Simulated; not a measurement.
**BH3S (triplet): PBE0, B3LYP, r2SCANh over a scan of the distance B1–H4 along a hydrogen transfer, cc-pVDZ**

Aim: run BH3S (triplet) with these functionals over a scan of the distance B1–H4 along a hydrogen transfer, and hold them against the top wave-function level at the same points.

Computed with an electronic-structure code, Gaussian basis. Level: cc-pVDZ, all electrons in the functionals.

The runs, in order: PBE0, B3LYP, r2SCANh, at 1.110 Å; 1.194 Å; 1.290 Å; 1.387 Å; 1.483 Å; 1.580 Å; 1.677 Å; 1.773 Å; 1.870 Å.

11 further runs of the same task are left out: 5 for a known fault of the program, 2 for a mislabelled method, 4 that didn't finish.

## 1. What is computed

The geometry derives from fragments relaxed apart (PBE0/def2-TZVP) and kept rigid, so it is no stationary point. A hydrogen atom is moved between rigid fragments.

5 atoms, charge 0, spin multiplicity 3.

Atoms are counted from 1 here; the program's logs count them from 0.

Bond lengths: B1–H2 1.193 Å, B1–H3 1.193 Å, B1–H4 1.193 Å. Angles: H2–B1–H3 120.0°, H2–B1–H4 120.0°, H3–B1–H4 120.0°.

Geometry (Å):

```xyz
5
charge 0, multiplicity 3
B    -2.27041    0.00000    0.00000
H    -2.86714    1.03357    0.00000
H    -2.86714   -1.03357    0.00000
H    -1.07694    0.00000    0.00000
S     0.97959    0.00000    0.00000
```

No dispersion term is added. B3LYP takes the VWN-RPA correlation.

The geometry shown and the zero of energy belong to the point 1.194 Å. The yardstick, UCCSDT(Q), and other wave-function levels (R restricted, U unrestricted, valence and pair active spaces) come from earlier runs.

## 2. PBE0, 1.110 Å

Input file in.yaml:

```yaml
crystal:
  periodic: [false, false, false]
  atoms:
    - {symbol: B, position_ang: [-2.268574, 0.000000, 0.000000]}
    - {symbol: H, position_ang: [-2.865307, 1.033571, 0.000000]}
    - {symbol: H, position_ang: [-2.865307, -1.033571, 0.000000]}
    - {symbol: H, position_ang: [-1.158574, 0.000000, 0.000000]}
    - {symbol: S, position_ang: [0.981426, 0.000000, 0.000000]}
basis:
  gaussian: {orbitals: cc-pVDZ}
magnetization: {spin_polarized: true, initial_magnetization: 2}
hamiltonian: {xc: {name: PBE0}}
output: {forces: true, orbitals: {seedname: orbitals}}
```

On the command line:

```sh
$ dft run in.yaml --threads 1 --pin off --events-out ev --progress --plain --max-ram 2393MiB
```

The program printed, shortened:

```text
Functional definition: PBE0
  name "PBE0"
  cite "Adamo & Barone, J. Chem. Phys. 110, 6158 (1999) doi:10.1063/1.478522"
  cite "Perdew, Burke & Ernzerhof, Phys. Rev. Lett. 77, 3865 (1996) doi:10.1103/PhysRevLett.77.3865"
  parent pbe
[...]
451 factors; integrals over basis functions are off by at most 1.3e-3 eV
[...]
mean field -11551.65370597 eV, -424.5154437024 hartree, gradient 6.0e-6 eV, S^2 2.003479; 2 other end points of the search recorded, 0 dependent functions left out
[...]
reference -11551.65372885 eV, -424.5154445431 hartree; 13, 11 occupied and 34, 36 virtual orbitals, 451 factors
Total energy: -11551.65372885 eV, -424.5154445431 hartree
Atom 0 at    -2.268574     0.000000     0.000000 Å, force    -3.049316     0.000000    -0.000000 eV/Å
Atom 1 at    -2.865307     1.033571     0.000000 Å, force    -0.116214     0.268718     0.000000 eV/Å
Atom 2 at    -2.865307    -1.033571     0.000000 Å, force    -0.116214    -0.268718     0.000000 eV/Å
Atom 3 at    -1.158574     0.000000     0.000000 Å, force     2.939325    -0.000000    -0.000000 eV/Å
Atom 4 at     0.981426     0.000000     0.000000 Å, force     0.342419     0.000000     0.000000 eV/Å
Dipole moment:    -0.123409    -0.000000    -0.000000 e Å
```

Wall time 3.5 s (1 thread of Arm Neoverse V1, shared host).

From the report: ⟨S²⟩ of the determinant 2.003 (pure triplet: 2.00).

## 3. PBE0, 1.194 Å

Input file in.yaml:

```yaml
crystal:
  periodic: [false, false, false]
  atoms:
    - {symbol: B, position_ang: [-2.270406, 0.000000, 0.000000]}
    - {symbol: H, position_ang: [-2.867140, 1.033571, 0.000000]}
    - {symbol: H, position_ang: [-2.867140, -1.033571, 0.000000]}
    - {symbol: H, position_ang: [-1.076941, 0.000000, 0.000000]}
    - {symbol: S, position_ang: [0.979594, 0.000000, 0.000000]}
basis:
  gaussian: {orbitals: cc-pVDZ}
magnetization: {spin_polarized: true, initial_magnetization: 2}
hamiltonian: {xc: {name: PBE0}}
output: {orbitals: {seedname: orbitals}}
```

The command is unchanged.

The program printed, shortened:

```text
Functional definition: PBE0
  name "PBE0"
  cite "Adamo & Barone, J. Chem. Phys. 110, 6158 (1999) doi:10.1063/1.478522"
  cite "Perdew, Burke & Ernzerhof, Phys. Rev. Lett. 77, 3865 (1996) doi:10.1103/PhysRevLett.77.3865"
  parent pbe
[...]
451 factors; integrals over basis functions are off by at most 1.4e-3 eV
[...]
mean field -11551.78808621 eV, -424.5203820849 hartree, gradient 6.5e-6 eV, S^2 2.003910; 2 other end points of the search recorded, 0 dependent functions left out
reference -11551.78810900 eV, -424.5203829225 hartree; 13, 11 occupied and 34, 36 virtual orbitals, 451 factors
Total energy: -11551.78810900 eV, -424.5203829225 hartree
```

Wall time 3.2 s (1 thread of Arm Neoverse V1, shared host).

From the report: ⟨S²⟩ of the determinant 2.004 (pure triplet: 2.00).

## 4. PBE0, 1.290 Å

Input file in.yaml:

```yaml
crystal:
  periodic: [false, false, false]
  atoms:
    - {symbol: B, position_ang: [-2.272526, 0.000000, 0.000000]}
    - {symbol: H, position_ang: [-2.869260, 1.033571, 0.000000]}
    - {symbol: H, position_ang: [-2.869260, -1.033571, 0.000000]}
    - {symbol: H, position_ang: [-0.982526, 0.000000, 0.000000]}
    - {symbol: S, position_ang: [0.977474, 0.000000, 0.000000]}
basis:
  gaussian: {orbitals: cc-pVDZ}
magnetization: {spin_polarized: true, initial_magnetization: 2}
hamiltonian: {xc: {name: PBE0}}
output: {orbitals: {seedname: orbitals}}
```

The command is unchanged.

The program printed, shortened:

```text
Functional definition: PBE0
  name "PBE0"
  cite "Adamo & Barone, J. Chem. Phys. 110, 6158 (1999) doi:10.1063/1.478522"
  cite "Perdew, Burke & Ernzerhof, Phys. Rev. Lett. 77, 3865 (1996) doi:10.1103/PhysRevLett.77.3865"
  parent pbe
[...]
453 factors; integrals over basis functions are off by at most 1.3e-3 eV
[...]
mean field -11551.74388316 eV, -424.5187576528 hartree, gradient 4.5e-6 eV, S^2 2.004889; 2 other end points of the search recorded, 0 dependent functions left out
reference -11551.74390584 eV, -424.5187584863 hartree; 13, 11 occupied and 34, 36 virtual orbitals, 453 factors
Total energy: -11551.74390584 eV, -424.5187584863 hartree
```

Wall time 3.4 s (1 thread of Arm Neoverse V1, shared host).

From the report: ⟨S²⟩ of the determinant 2.005 (pure triplet: 2.00).

From 1.194 Å: +0.044 eV.

## 5. PBE0, 1.387 Å

Input file in.yaml:

```yaml
crystal:
  periodic: [false, false, false]
  atoms:
    - {symbol: B, position_ang: [-2.274656, 0.000000, 0.000000]}
    - {symbol: H, position_ang: [-2.871390, 1.033571, 0.000000]}
    - {symbol: H, position_ang: [-2.871390, -1.033571, 0.000000]}
    - {symbol: H, position_ang: [-0.887656, 0.000000, 0.000000]}
    - {symbol: S, position_ang: [0.975344, 0.000000, 0.000000]}
basis:
  gaussian: {orbitals: cc-pVDZ}
magnetization: {spin_polarized: true, initial_magnetization: 2}
hamiltonian: {xc: {name: PBE0}}
output: {orbitals: {seedname: orbitals}}
```

The command is unchanged.

The program printed, shortened:

```text
Functional definition: PBE0
  name "PBE0"
  cite "Adamo & Barone, J. Chem. Phys. 110, 6158 (1999) doi:10.1063/1.478522"
  cite "Perdew, Burke & Ernzerhof, Phys. Rev. Lett. 77, 3865 (1996) doi:10.1103/PhysRevLett.77.3865"
  parent pbe
[...]
454 factors; integrals over basis functions are off by at most 1.3e-3 eV
[...]
mean field -11551.58578943 eV, -424.5129478154 hartree, gradient 3.2e-6 eV, S^2 2.006695; 2 other end points of the search recorded, 0 dependent functions left out
reference -11551.58581201 eV, -424.5129486454 hartree; 13, 11 occupied and 34, 36 virtual orbitals, 454 factors
Total energy: -11551.58581201 eV, -424.5129486454 hartree
```

Wall time 3 s (1 thread of Arm Neoverse V1, shared host).

From the report: ⟨S²⟩ of the determinant 2.007 (pure triplet: 2.00).

From 1.194 Å: +0.202 eV.

## 6. PBE0, 1.483 Å

Input file in.yaml:

```yaml
crystal:
  periodic: [false, false, false]
  atoms:
    - {symbol: B, position_ang: [-2.276765, 0.000000, 0.000000]}
    - {symbol: H, position_ang: [-2.873498, 1.033571, 0.000000]}
    - {symbol: H, position_ang: [-2.873498, -1.033571, 0.000000]}
    - {symbol: H, position_ang: [-0.793765, 0.000000, 0.000000]}
    - {symbol: S, position_ang: [0.973235, 0.000000, 0.000000]}
basis:
  gaussian: {orbitals: cc-pVDZ}
magnetization: {spin_polarized: true, initial_magnetization: 2}
hamiltonian: {xc: {name: PBE0}}
output: {orbitals: {seedname: orbitals}}
```

Same command.

The program printed, shortened:

```text
Functional definition: PBE0
  name "PBE0"
  cite "Adamo & Barone, J. Chem. Phys. 110, 6158 (1999) doi:10.1063/1.478522"
  cite "Perdew, Burke & Ernzerhof, Phys. Rev. Lett. 77, 3865 (1996) doi:10.1103/PhysRevLett.77.3865"
  parent pbe
[...]
455 factors; integrals over basis functions are off by at most 1.1e-3 eV
[...]
mean field -11551.39776133 eV, -424.5060379103 hartree, gradient 7.5e-6 eV, S^2 2.009259; 2 other end points of the search recorded, 0 dependent functions left out
reference -11551.39778388 eV, -424.5060387391 hartree; 13, 11 occupied and 34, 36 virtual orbitals, 455 factors
Total energy: -11551.39778388 eV, -424.5060387391 hartree
```

Run time: 3.1 s. Hardware: 1 thread of Arm Neoverse V1, shared host.

From the report: ⟨S²⟩ of the determinant 2.009 (pure triplet: 2.00).

From 1.194 Å: +0.390 eV.

## 7. PBE0, 1.580 Å

Input file in.yaml:

```yaml
crystal:
  periodic: [false, false, false]
  atoms:
    - {symbol: B, position_ang: [-2.278895, 0.000000, 0.000000]}
    - {symbol: H, position_ang: [-2.875628, 1.033571, 0.000000]}
    - {symbol: H, position_ang: [-2.875628, -1.033571, 0.000000]}
    - {symbol: H, position_ang: [-0.698895, 0.000000, 0.000000]}
    - {symbol: S, position_ang: [0.971105, 0.000000, 0.000000]}
basis:
  gaussian: {orbitals: cc-pVDZ}
magnetization: {spin_polarized: true, initial_magnetization: 2}
hamiltonian: {xc: {name: PBE0}}
output: {orbitals: {seedname: orbitals}}
```

The command is unchanged.

The program printed, shortened:

```text
Functional definition: PBE0
  name "PBE0"
  cite "Adamo & Barone, J. Chem. Phys. 110, 6158 (1999) doi:10.1063/1.478522"
  cite "Perdew, Burke & Ernzerhof, Phys. Rev. Lett. 77, 3865 (1996) doi:10.1103/PhysRevLett.77.3865"
  parent pbe
[...]
456 factors; integrals over basis functions are off by at most 1.2e-3 eV
[...]
mean field -11551.23770069 eV, -424.5001557904 hartree, gradient 3.7e-6 eV, S^2 2.011461; 3 other end points of the search recorded, 0 dependent functions left out
reference -11551.23772331 eV, -424.5001566214 hartree; 13, 11 occupied and 34, 36 virtual orbitals, 456 factors
Total energy: -11551.23772331 eV, -424.5001566214 hartree
```

Wall time 3.4 s (1 thread of Arm Neoverse V1, shared host).

From the report: ⟨S²⟩ of the determinant 2.011 (pure triplet: 2.00).

From 1.194 Å: +0.550 eV.

## 8. PBE0, 1.677 Å

Input file in.yaml:

```yaml
crystal:
  periodic: [false, false, false]
  atoms:
    - {symbol: B, position_ang: [-2.281025, 0.000000, 0.000000]}
    - {symbol: H, position_ang: [-2.877758, 1.033571, 0.000000]}
    - {symbol: H, position_ang: [-2.877758, -1.033571, 0.000000]}
    - {symbol: H, position_ang: [-0.604025, 0.000000, 0.000000]}
    - {symbol: S, position_ang: [0.968975, 0.000000, 0.000000]}
basis:
  gaussian: {orbitals: cc-pVDZ}
magnetization: {spin_polarized: true, initial_magnetization: 2}
hamiltonian: {xc: {name: PBE0}}
output: {orbitals: {seedname: orbitals}}
```

The command is unchanged.

The program printed, shortened:

```text
Functional definition: PBE0
  name "PBE0"
  cite "Adamo & Barone, J. Chem. Phys. 110, 6158 (1999) doi:10.1063/1.478522"
  cite "Perdew, Burke & Ernzerhof, Phys. Rev. Lett. 77, 3865 (1996) doi:10.1103/PhysRevLett.77.3865"
  parent pbe
[...]
454 factors; integrals over basis functions are off by at most 1.6e-3 eV
[...]
mean field -11551.14102352 eV, -424.4966029697 hartree, gradient 1.3e-6 eV, S^2 2.011434; 1 other end points of the search recorded, 0 dependent functions left out
reference -11551.14104627 eV, -424.4966038057 hartree; 13, 11 occupied and 34, 36 virtual orbitals, 454 factors
Total energy: -11551.14104627 eV, -424.4966038057 hartree
```

Wall time 3.2 s (1 thread of Arm Neoverse V1, shared host).

From the report: ⟨S²⟩ of the determinant 2.011 (pure triplet: 2.00).

From 1.194 Å: +0.647 eV.

## 9. PBE0, 1.773 Å

Input file in.yaml:

```yaml
crystal:
  periodic: [false, false, false]
  atoms:
    - {symbol: B, position_ang: [-2.283133, 0.000000, 0.000000]}
    - {symbol: H, position_ang: [-2.879866, 1.033571, 0.000000]}
    - {symbol: H, position_ang: [-2.879866, -1.033571, 0.000000]}
    - {symbol: H, position_ang: [-0.510133, 0.000000, 0.000000]}
    - {symbol: S, position_ang: [0.966867, 0.000000, 0.000000]}
basis:
  gaussian: {orbitals: cc-pVDZ}
magnetization: {spin_polarized: true, initial_magnetization: 2}
hamiltonian: {xc: {name: PBE0}}
output: {forces: true, orbitals: {seedname: orbitals}}
```

Same command.

The program printed:

```text
Functional definition: PBE0
  name "PBE0"
  cite "Adamo & Barone, J. Chem. Phys. 110, 6158 (1999) doi:10.1063/1.478522"
  cite "Perdew, Burke & Ernzerhof, Phys. Rev. Lett. 77, 3865 (1996) doi:10.1103/PhysRevLett.77.3865"
  parent pbe
  parameter a = 0.25
  parameter kappa = 0.804
  parameter beta = 0.06672455060314922
  exchange = (1 - a)*pbe_x(kappa = kappa, mu = beta*pi^2/3) + a*exact_x
  correlation = pbe_c(beta = beta)
454 factors; integrals over basis functions are off by at most 1.8e-3 eV
mean field evaluation 1: about -11550.6703 eV, gradient 6.3e0 eV
mean field evaluation 2: about -11550.9785 eV, gradient 2.3e0 eV
mean field evaluation 4: about -11551.0194 eV, gradient 6.1e-1 eV
mean field evaluation 8: about -11551.0943 eV, gradient 2.4e-2 eV
mean field evaluation 16: about -11551.0943 eV, gradient 1.1e-5 eV
mean field -11551.09431189 eV, -424.4948863491 hartree, gradient 2.7e-6 eV, S^2 2.009315; 1 other end points of the search recorded, 0 dependent functions left out
the calculation of the forces begins
reference -11551.09433480 eV, -424.4948871908 hartree; 13, 11 occupied and 34, 36 virtual orbitals, 454 factors
Total energy: -11551.09433480 eV, -424.4948871908 hartree
Atom 0 at    -2.283133     0.000000     0.000000 Å, force     0.151371    -0.000000    -0.000000 eV/Å
Atom 1 at    -2.879866     1.033571     0.000000 Å, force     0.191891     0.471862     0.000000 eV/Å
Atom 2 at    -2.879866    -1.033571     0.000000 Å, force     0.191891    -0.471862     0.000000 eV/Å
Atom 3 at    -0.510133     0.000000     0.000000 Å, force    -0.421281    -0.000000    -0.000000 eV/Å
Atom 4 at     0.966867     0.000000     0.000000 Å, force    -0.113871    -0.000000     0.000000 eV/Å
Dipole moment:    -0.436645     0.000000     0.000000 e Å
```

Run time: 3.2 s. Hardware: 1 thread of Arm Neoverse V1, shared host.

From the report: ⟨S²⟩ of the determinant 2.009 (pure triplet: 2.00).

From 1.194 Å: +0.694 eV.

(Part 1 of 3 ends here.)
